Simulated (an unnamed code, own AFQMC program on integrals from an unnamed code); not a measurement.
# CN (doublet): quantum Monte Carlo beside coupled cluster at distance N1–C2 = 0.931 Å, 6-31G

How near does AFQMC come to the top of the ladder for CN (doublet)?

Program: unnamed code, Gaussian basis, and an in-house AFQMC program on its integrals; all values are calculated. Level of theory: 6-31G, frozen cores. These are calculated values, not measurements.

The runs, in order: Full CI; PBE (unrestricted); r2SCAN (unrestricted); PBE0 (unrestricted); B3LYP (unrestricted); wB97M-V (unrestricted); B2PLYP (unrestricted); CCSD(T) on UHF; Full CI; Full CI (quartet); CCSDT(Q) on UHF; CCSDTQ on UHF; Phaseless AFQMC, CISD trial on UHF; Phaseless AFQMC, single-determinant trial on UHF; Free-projection AFQMC, CISD trial on UHF.

10 further runs of the same task are left out: 2 for a known fault of the program, 8 that didn't finish.

**1. What is computed**

The geometry derives from a PBE0/def2-TZVP stationary point (not a proven minimum). One bond is set to the value named and the two fragments are kept rigid.

2 atoms, charge 0, spin multiplicity 2.

Atoms are counted from 1 here; the program's logs count them from 0.

Bond lengths: N1–C2 0.931 Å.

**2. Full CI**

Input file in.yaml:

```yaml
crystal:
  periodic: [false, false, false]
  atoms:
    - {symbol: N, position_ang: [0.000000, 0.000000, 0.000000]}
    - {symbol: C, position_ang: [0.000000, 0.000000, 0.931000]}
basis:
  gaussian: {orbitals: 6-31G}
magnetization: {spin_polarized: false, initial_magnetization: 1}
correlation: {method: fci, electrons: outside_noble_gas}
```

Command:

```
$ dft run in.yaml --threads 1 --pin off --events-out ev --progress --plain --max-ram 16896MiB --backend cuda --devices 0, --max-vram 18GiB
```

The log of the run:

```text
Functional definition: HF
  name "HF"
  cite "Fock, Z. Phys. 61, 126 (1930) doi:10.1007/BF01340294"
  parent pbe
  exchange = exact_x
  correlation = 0
403 factors; integrals over basis functions are off by at most 3.8e-8 eV
mean field evaluation 1: about -2499.7982 eV, gradient 2.5e1 eV
mean field evaluation 2: about -2499.8188 eV, gradient 2.5e1 eV
mean field evaluation 4: about -2501.4796 eV, gradient 7.1e0 eV
mean field evaluation 8: about -2501.9360 eV, gradient 1.4e-1 eV
mean field -2501.93589114 eV, -91.9444481263 hartree, gradient 7.6e-7 eV, S^2 0.750000; 0 other end points of the search recorded, 0 dependent functions left out
mean field evaluation 16: about -2499.8010 eV, gradient 1.9e1 eV
2 core orbitals not correlated: weight in the atoms' cores, before any rotation towards them, 1.000 or more for the frozen orbitals, at most 0.000 for the correlated occupied ones
reference -2501.93589114 eV, -91.9444481263 hartree; 5, 4 occupied and 11, 12 virtual orbitals, 403 factors
state -2506.53296004 eV, -92.1133872926 hartree
Total energy: -2506.53296004 eV, -92.1133872926 hartree
```

Wall time 12 s (1 × NVIDIA H100 80GB HBM3 with 1 thread of AMD EPYC 7R13 (Zen 3), shared host); peak host memory 0.8 GiB.

From the report: 1,989,600 determinants, symmetry A1.

**3. PBE (unrestricted)**

Input file in.yaml:

```yaml
crystal:
  periodic: [false, false, false]
  atoms:
    - {symbol: N, position_ang: [0.000000, 0.000000, 0.000000]}
    - {symbol: C, position_ang: [0.000000, 0.000000, 0.931000]}
basis:
  gaussian: {orbitals: 6-31G}
magnetization: {spin_polarized: true, initial_magnetization: 1}
hamiltonian: {xc: {name: PBE}}
output: {orbitals: {seedname: orbitals}}
```

Command:

```
$ dft run in.yaml --threads 1 --pin off --events-out ev --progress --plain --max-ram 5632MiB --backend cpu
```

The log of the run:

```text
Functional definition: PBE
  name "PBE"
  cite "Perdew, Burke & Ernzerhof, Phys. Rev. Lett. 77, 3865 (1996) doi:10.1103/PhysRevLett.77.3865"
  parent pbe
  parameter kappa = 0.804
  parameter beta = 0.06672455060314922
  exchange = pbe_x(kappa = kappa, mu = beta*pi^2/3)
  correlation = pbe_c(beta = beta)
259 factors; integrals over basis functions are off by at most 1.4e-4 eV
mean field evaluation 1: about -2506.4871 eV, gradient 3.8e1 eV
mean field evaluation 2: about -2476.2160 eV, gradient 8.4e1 eV
mean field evaluation 4: about -2512.4770 eV, gradient 4.8e0 eV
mean field evaluation 8: about -2512.5763 eV, gradient 2.7e-2 eV
mean field evaluation 16: about -2511.9021 eV, gradient 4.3e0 eV
a density is far from that of the atoms, so the factors are made again for it
278 factors; integrals over basis functions are off by at most 2.7e-5 eV
mean field -2512.57620163 eV, -92.3354723245 hartree, gradient 4.0e-6 eV, S^2 0.753421; 0 other end points of the search recorded, 0 dependent functions left out
reference -2512.57621114 eV, -92.3354726739 hartree; 7, 6 occupied and 11, 12 virtual orbitals, 278 factors
Total energy: -2512.57621114 eV, -92.3354726739 hartree
```

Wall time 0.42 s (1 thread of AMD EPYC 7R13 (Zen 3), shared host); peak memory 0.73 GiB.

From the report: ⟨S²⟩ of the determinant 0.753 (pure doublet: 0.75).

**4. r2SCAN (unrestricted)**

in.yaml: that of step 3 with these lines changed.

```diff
@@ -8,3 +8,2 @@
 magnetization: {spin_polarized: true, initial_magnetization: 1}
-hamiltonian: {xc: {name: PBE}}
-output: {orbitals: {seedname: orbitals}}
+hamiltonian: {xc: {name: r2SCAN}}
```

Same command.

The log of the run:

```text
Functional definition: r2SCAN
  name "r2SCAN"
  cite "Furness, Kaplan, Ning, Perdew & Sun, J. Phys. Chem. Lett. 11, 8208 (2020) doi:10.1021/acs.jpclett.0c02405"
  cite "Furness, Kaplan, Ning, Perdew & Sun, J. Phys. Chem. Lett. 11, 9248 (2020) doi:10.1021/acs.jpclett.0c03077"
  parent r2scan
  parameter k0 = 0.174
  parameter k1 = 0.065
  parameter a1 = 4.9479
  exchange = r2scan_x(k0 = k0, k1 = k1, a1 = a1)
  correlation = r2scan_c
259 factors; integrals over basis functions are off by at most 1.4e-4 eV
mean field evaluation 1: about -2509.1536 eV, gradient 3.6e1 eV
mean field evaluation 2: about -2484.3745 eV, gradient 7.8e1 eV
mean field evaluation 4: about -2514.1556 eV, gradient 4.3e0 eV
mean field evaluation 8: about -2514.2352 eV, gradient 4.3e-2 eV
mean field evaluation 16: about -2514.2352 eV, gradient 6.4e-6 eV
a density is far from that of the atoms, so the factors are made again for it
278 factors; integrals over basis functions are off by at most 2.7e-5 eV
mean field -2514.23514554 eV, -92.3964373887 hartree, gradient 1.3e-5 eV, S^2 0.758005; 0 other end points of the search recorded, 0 dependent functions left out
reference -2514.23514881 eV, -92.3964375089 hartree; 7, 6 occupied and 11, 12 virtual orbitals, 278 factors
Total energy: -2514.23514881 eV, -92.3964375089 hartree
```

It took 0.73 s on 1 thread of AMD EPYC 7R13 (Zen 3), shared host; peak memory 0.73 GiB.

From the report: ⟨S²⟩ of the determinant 0.758 (pure doublet: 0.75).

**5. PBE0 (unrestricted)**

in.yaml: that of step 4 with these lines changed.

```diff
@@ -8,2 +8,3 @@
 magnetization: {spin_polarized: true, initial_magnetization: 1}
-hamiltonian: {xc: {name: r2SCAN}}
+hamiltonian: {xc: {name: PBE0}}
+output: {orbitals: {seedname: orbitals}}
```

Launched as before.

The log of the run:

```text
Functional definition: PBE0
  name "PBE0"
  cite "Adamo & Barone, J. Chem. Phys. 110, 6158 (1999) doi:10.1063/1.478522"
  cite "Perdew, Burke & Ernzerhof, Phys. Rev. Lett. 77, 3865 (1996) doi:10.1103/PhysRevLett.77.3865"
  parent pbe
  parameter a = 0.25
  parameter kappa = 0.804
  parameter beta = 0.06672455060314922
  exchange = (1 - a)*pbe_x(kappa = kappa, mu = beta*pi^2/3) + a*exact_x
  correlation = pbe_c(beta = beta)
259 factors; integrals over basis functions are off by at most 1.4e-4 eV
mean field evaluation 1: about -2508.5502 eV, gradient 3.2e1 eV
mean field evaluation 2: about -2491.9095 eV, gradient 6.7e1 eV
mean field evaluation 4: about -2512.5970 eV, gradient 3.3e0 eV
mean field evaluation 8: about -2512.6537 eV, gradient 3.3e-2 eV
a density is far from that of the atoms, so the factors are made again for it
278 factors; integrals over basis functions are off by at most 2.7e-5 eV
mean field evaluation 16: about -2512.6537 eV, gradient 2.8e-4 eV
mean field -2512.65368450 eV, -92.3383197674 hartree, gradient 2.3e-5 eV, S^2 0.757779; 0 other end points of the search recorded, 0 dependent functions left out
reference -2512.65369175 eV, -92.3383200339 hartree; 7, 6 occupied and 11, 12 virtual orbitals, 278 factors
Total energy: -2512.65369175 eV, -92.3383200339 hartree
```

Wall time 0.36 s (1 thread of AMD EPYC 7R13 (Zen 3), shared host); peak memory 0.73 GiB.

From the report: ⟨S²⟩ of the determinant 0.758 (pure doublet: 0.75).

**6. B3LYP (unrestricted)**

in.yaml: that of step 5 with these lines changed.

```diff
@@ -8,3 +8,2 @@
 magnetization: {spin_polarized: true, initial_magnetization: 1}
-hamiltonian: {xc: {name: PBE0}}
-output: {orbitals: {seedname: orbitals}}
+hamiltonian: {xc: {name: B3LYP}}
```

The command is unchanged.

The log of the run:

```text
Functional definition: B3LYP
  name "B3LYP"
  cite "Stephens, Devlin, Chabalowski & Frisch, J. Phys. Chem. 98, 11623 (1994) doi:10.1021/j100096a001"
  cite "Becke, Phys. Rev. A 38, 3098 (1988) doi:10.1103/PhysRevA.38.3098"
  cite "Lee, Yang & Parr, Phys. Rev. B 37, 785 (1988) doi:10.1103/PhysRevB.37.785"
  cite "Vosko, Wilk & Nusair, Can. J. Phys. 58, 1200 (1980) doi:10.1139/p80-159"
  parameter a0 = 0.2
  parameter ax = 0.72
  parameter ac = 0.81
  exchange = (1 - a0 - ax)*slater_x + ax*b88_x + a0*exact_x
  correlation = (1 - ac)*vwn_rpa_c + ac*lyp_c
259 factors; integrals over basis functions are off by at most 1.4e-4 eV
mean field evaluation 1: about -2510.8438 eV, gradient 3.5e1 eV
mean field evaluation 2: about -2489.7660 eV, gradient 7.4e1 eV
mean field evaluation 4: about -2515.6139 eV, gradient 4.1e0 eV
mean field evaluation 8: about -2515.6887 eV, gradient 4.5e-2 eV
a density is far from that of the atoms, so the factors are made again for it
278 factors; integrals over basis functions are off by at most 2.7e-5 eV
mean field evaluation 16: about -2515.6862 eV, gradient 1.9e-2 eV
mean field -2515.68868182 eV, -92.4498538619 hartree, gradient 1.2e-5 eV, S^2 0.755104; 0 other end points of the search recorded, 0 dependent functions left out
reference -2515.68877486 eV, -92.4498572811 hartree; 7, 6 occupied and 11, 12 virtual orbitals, 278 factors
Total energy: -2515.68877486 eV, -92.4498572811 hartree
```

Wall time 0.36 s (1 thread of AMD EPYC 7R13 (Zen 3), shared host); peak memory 0.73 GiB.

From the report: ⟨S²⟩ of the determinant 0.755 (pure doublet: 0.75).

**7. wB97M-V (unrestricted)**

in.yaml: that of step 6 with these lines changed.

```diff
@@ -8,2 +8,3 @@
 magnetization: {spin_polarized: true, initial_magnetization: 1}
-hamiltonian: {xc: {name: B3LYP}}
+hamiltonian: {xc: {name: wB97M-V}}
+output: {orbitals: {seedname: orbitals}}
```

Launched as before.

The log of the run:

```text
Functional definition: wB97M-V
  name "wB97M-V"
  cite "Mardirossian & Head-Gordon, J. Chem. Phys. 144, 214110 (2016) doi:10.1063/1.4952647"
  cite "Becke, J. Chem. Phys. 107, 8554 (1997) doi:10.1063/1.475007"
  cite "Vydrov & Van Voorhis, J. Chem. Phys. 133, 244103 (2010) doi:10.1063/1.3521275"
  # Of w^i u^j: cxij and so on, Table III.
  parameter omega = 0.3/bohr
  parameter cx = 0.15
  parameter cx01 = 1.007
  parameter cx10 = 0.259
  parameter css00 = 0.443
  parameter css04 = -1.437
  parameter css10 = -4.535
  parameter css20 = -3.390
  parameter css43 = 4.278
  parameter cos00 = 1.000
  parameter cos10 = 1.358
  parameter cos20 = 2.924
  parameter cos21 = -8.812
  parameter cos60 = -1.390
  parameter cos61 = 9.142
  parameter b = 6.0
  parameter c = 0.01
  gx(w, u) = 1 - cx + cx01*u + cx10*w
  gss(w, u) = css00 + css04*u^4 + css10*w + css20*w^2 + css43*w^4*u^3
  gos(w, u) = cos00 + cos10*w + (cos20 + cos21*u)*w^2 + (cos60 + cos61*u)*w^6
  exchange = spin_sum(e_x_unif_sr(omega)*gx(b97_w, b97_u_x)) + cx*exact_x_sr(omega) + exact_x_lr(omega)
  correlation = spin_sum(e_c_pw_mod_same_spin*gss(b97_w, b97_u_same))
      + integral(e_c_pw_mod_opposite_spin*gos(b97_w_opposite, b97_u_opposite)) + vv10(b, c)
259 factors; integrals over basis functions are off by at most 1.4e-4 eV
78 factors; integrals over basis functions are off by at most 2.5e-6 eV
mean field evaluation 1: about -2512.0209 eV, gradient 2.7e1 eV
mean field evaluation 2: about -2509.6072 eV, gradient 3.7e1 eV
mean field evaluation 4: about -2514.8506 eV, gradient 1.0e0 eV
mean field evaluation 8: about -2514.9105 eV, gradient 4.1e-2 eV
mean field evaluation 16: about -2514.9105 eV, gradient 1.6e-5 eV
a density is far from that of the atoms, so the factors are made again for it
278 factors; integrals over basis functions are off by at most 2.7e-5 eV
78 factors; integrals over basis functions are off by at most 2.2e-6 eV
mean field -2514.91047585 eV, -92.4212553198 hartree, gradient 8.6e-6 eV, S^2 0.755953; 0 other end points of the search recorded, 0 dependent functions left out
reference -2514.91048970 eV, -92.4212558288 hartree; 7, 6 occupied and 11, 12 virtual orbitals, 278 factors
Total energy: -2514.91048970 eV, -92.4212558288 hartree
```

It took 1.2 s on 1 thread of AMD EPYC 7R13 (Zen 3), shared host; peak memory 0.73 GiB.

From the report: ⟨S²⟩ of the determinant 0.756 (pure doublet: 0.75).

**8. B2PLYP (unrestricted)**

in.yaml: that of step 7 with these lines changed.

```diff
@@ -8,3 +8,3 @@
 magnetization: {spin_polarized: true, initial_magnetization: 1}
-hamiltonian: {xc: {name: wB97M-V}}
-output: {orbitals: {seedname: orbitals}}
+hamiltonian: {xc: {name: B2PLYP}}
+correlation: {electrons: outside_noble_gas}
```

Same command.

The log of the run:

```text
Functional definition: B2PLYP
  name "B2PLYP"
  cite "Grimme, J. Chem. Phys. 124, 034108 (2006) doi:10.1063/1.2148954"
  cite "Becke, Phys. Rev. A 38, 3098 (1988) doi:10.1103/PhysRevA.38.3098"
  cite "Lee, Yang & Parr, Phys. Rev. B 37, 785 (1988) doi:10.1103/PhysRevB.37.785"
  parameter a = 0.53
  parameter c = 0.27
  exchange = (1 - a)*b88_x + a*exact_x
  correlation = (1 - c)*lyp_c + c*(mp2_os + mp2_ss)
259 factors; integrals over basis functions are off by at most 1.4e-4 eV
mean field evaluation 1: about -2508.2284 eV, gradient 2.7e1 eV
mean field evaluation 2: about -2508.2403 eV, gradient 2.7e1 eV
mean field evaluation 4: about -2510.9649 eV, gradient 4.2e0 eV
mean field evaluation 8: about -2511.1722 eV, gradient 1.4e-1 eV
mean field evaluation 16: about -2511.1715 eV, gradient 4.8e-6 eV
a density is far from that of the atoms, so the factors are made again for it
278 factors; integrals over basis functions are off by at most 2.7e-5 eV
mean field evaluation 32: about -2511.1715 eV, gradient 6.0e-2 eV
mean field -2511.17151954 eV, -92.2838512098 hartree, gradient 4.8e-7 eV, S^2 0.763813; 1 other end points of the search recorded, 0 dependent functions left out
2 core orbitals not correlated: weight in the atoms' cores, before any rotation towards them, 1.000 or more for the frozen orbitals, at most 0.000 for the correlated occupied ones
reference -2511.17157998 eV, -92.2838534310 hartree; 5, 4 occupied and 11, 12 virtual orbitals, 278 factors
second order -5.16018411 eV of doubles, -0.00000000 eV of singles
Total energy: -2512.56482969 eV, -92.3350544135 hartree
```

Wall time 0.45 s (1 thread of AMD EPYC 7R13 (Zen 3), shared host); peak memory 0.73 GiB.

From the report: ⟨S²⟩ of the determinant 0.764 (pure doublet: 0.75).

**9. CCSD(T) on UHF**

in.yaml: that of step 8 with these lines changed.

```diff
@@ -8,3 +8,2 @@
 magnetization: {spin_polarized: true, initial_magnetization: 1}
-hamiltonian: {xc: {name: B2PLYP}}
-correlation: {electrons: outside_noble_gas}
+correlation: {method: ccsd_t, electrons: outside_noble_gas, hamiltonian_folder: ham}
```

Command:

```
$ dft run in.yaml --threads 1 --pin off --events-out ev --progress --plain --max-ram 16896MiB --backend cuda --devices 0, --max-vram 18GiB
```

The log of the run:

```text
Functional definition: HF
  name "HF"
  cite "Fock, Z. Phys. 61, 126 (1930) doi:10.1007/BF01340294"
  parent pbe
  exchange = exact_x
  correlation = 0
259 factors; integrals over basis functions are off by at most 1.4e-4 eV
mean field evaluation 1: about -2499.8010 eV, gradient 1.9e1 eV
mean field evaluation 2: about -2499.8217 eV, gradient 1.9e1 eV
mean field evaluation 4: about -2501.4989 eV, gradient 3.6e0 eV
mean field evaluation 8: about -2502.0947 eV, gradient 4.4e-1 eV
mean field evaluation 16: about -2502.0976 eV, gradient 3.0e-6 eV
mean field evaluation 32: about -2498.7250 eV, gradient 4.3e-2 eV
mean field evaluation 64: about -2498.7231 eV, gradient 3.1e-3 eV
a density is far from that of the atoms, so the factors are made again for it
278 factors; integrals over basis functions are off by at most 2.7e-5 eV
mean field evaluation 96: about -2502.0956 eV, gradient 4.4e-1 eV
mean field evaluation 128: about -2499.3725 eV, gradient 2.7e0 eV
mean field evaluation 160: about -2498.7232 eV, gradient 3.1e-3 eV
mean field -2502.09776709 eV, -91.9503969577 hartree, gradient 1.4e-6 eV, S^2 0.799990; 3 other end points of the search recorded, 0 dependent functions left out
determinant -2502.09776709 eV, -91.9503969577 hartree, with singles and doubles -2506.40046642 eV, -92.1085182418 hartree
determinant -2498.79436293 eV, -91.8289990940 hartree, with singles and doubles -2504.11916659 eV, -92.0246820193 hartree
determinant -2498.72316684 eV, -91.8263826859 hartree, with singles and doubles -2502.42841578 eV, -91.9625480728 hartree
2 core orbitals not correlated: weight in the atoms' cores, before any rotation towards them, 1.000 or more for the frozen orbitals, at most 0.000 for the correlated occupied ones
reference -2502.09776709 eV, -91.9503969577 hartree; 5, 4 occupied and 11, 12 virtual orbitals, 278 factors
second order -3.93629712 eV of doubles, -0.00000000 eV of singles
cycle   1  -4.30292400 eV  change   -2.2e-4 eV  update   5.5e-3
cycle   2  -4.30636029 eV  change   -3.4e-3 eV  update   4.3e-3
cycle   3  -4.30703604 eV  change   -6.8e-4 eV  update   2.9e-3
cycle   4  -4.30864538 eV  change   -1.6e-3 eV  update   1.3e-3
cycle   5  -4.31174086 eV  change   -3.1e-3 eV  update   5.3e-4
cycle   6  -4.31221191 eV  change   -4.7e-4 eV  update   1.4e-4
cycle   7  -4.31231678 eV  change   -1.0e-4 eV  update   6.1e-5
cycle   8  -4.31232768 eV  change   -1.1e-5 eV  update   1.3e-5
cycle   9  -4.31232695 eV  change    7.3e-7 eV  update   2.4e-6
perturbative correction -0.09089400 eV, -0.0033402927 hartree
Total energy: -2506.50098803 eV, -92.1122123426 hartree
```

Wall time 7 s (1 × NVIDIA H100 80GB HBM3 with 1 thread of AMD EPYC 7R13 (Zen 3), shared host); peak host memory 0.82 GiB.

From the report: ⟨S²⟩ of the determinant 0.800 (pure doublet: 0.75); correlation -4.4032 eV; T1 0.041; largest double amplitude 0.07.

This run also writes the integrals to the folder ham.

**10. Full CI**

Input file in.yaml:

```yaml
hamiltonian:
  integrals:
    folder: ../ham
correlation: {method: fci}
```

Launched as before.

The log of the run:

```text
Functional definition: HF
  name "HF"
  cite "Fock, Z. Phys. 61, 126 (1930) doi:10.1007/BF01340294"
  parent pbe
  exchange = exact_x
  correlation = 0
reference -2502.09776709 eV, -91.9503969577 hartree; 5, 4 occupied and 11, 12 virtual orbitals, 278 factors
state -2506.53302386 eV, -92.1133896378 hartree
Total energy: -2506.53302386 eV, -92.1133896378 hartree
```

Run time: 9.5 s. Hardware: 1 × NVIDIA H100 80GB HBM3 with 1 thread of AMD EPYC 7R13 (Zen 3), shared host; peak host memory 0.75 GiB.

From the report: 1,989,600 determinants.

**11. Full CI (quartet)**

Input file in.yaml:

```yaml
crystal:
  periodic: [false, false, false]
  atoms:
    - {symbol: N, position_ang: [0.000000, 0.000000, 0.000000]}
    - {symbol: C, position_ang: [0.000000, 0.000000, 0.931000]}
basis:
  gaussian: {orbitals: 6-31G}
magnetization: {spin_polarized: false, initial_magnetization: 3}
correlation: {method: fci, electrons: outside_noble_gas}
```

Launched as before.

The log of the run:

```text
Functional definition: HF
  name "HF"
  cite "Fock, Z. Phys. 61, 126 (1930) doi:10.1007/BF01340294"
  parent pbe
  exchange = exact_x
  correlation = 0
403 factors; integrals over basis functions are off by at most 3.8e-8 eV
mean field evaluation 1: about -2492.4723 eV, gradient 1.1e1 eV
mean field evaluation 2: about -2492.4919 eV, gradient 1.1e1 eV
mean field evaluation 4: about -2493.1275 eV, gradient 1.3e0 eV
mean field evaluation 8: about -2493.1326 eV, gradient 2.1e-6 eV
mean field evaluation 16: about -2493.1326 eV, gradient 1.7e-6 eV
mean field evaluation 32: about -2492.1833 eV, gradient 1.9e-4 eV
mean field evaluation 64: about -2493.1348 eV, gradient 1.2e-3 eV
mean field -2493.13259645 eV, -91.6209330134 hartree, gradient 2.9e-6 eV, S^2 3.750000; 8 other end points of the search recorded, 0 dependent functions left out
mean field evaluation 96: about -2492.5926 eV, gradient 1.9e0 eV
determinant -2493.13259645 eV, -91.6209330134 hartree, with singles and doubles -2496.48909173 eV, -91.7442819401 hartree
determinant -2492.18331479 eV, -91.5860475560 hartree, with singles and doubles -2495.46448439 eV, -91.7066283146 hartree
2 core orbitals not correlated: weight in the atoms' cores, before any rotation towards them, 1.000 or more for the frozen orbitals, at most 0.000 for the correlated occupied ones
reference -2493.13259645 eV, -91.6209330134 hartree; 6, 3 occupied and 10, 13 virtual orbitals, 403 factors
state -2496.56300014 eV, -91.7469980240 hartree
Total energy: -2496.56300014 eV, -91.7469980240 hartree
```

It took 17 s on 1 × NVIDIA H100 80GB HBM3 with 1 thread of AMD EPYC 7R13 (Zen 3), shared host; peak host memory 0.81 GiB.

From the report: 1,121,120 determinants, symmetry B2.

(Continued in part 2 of 2.)
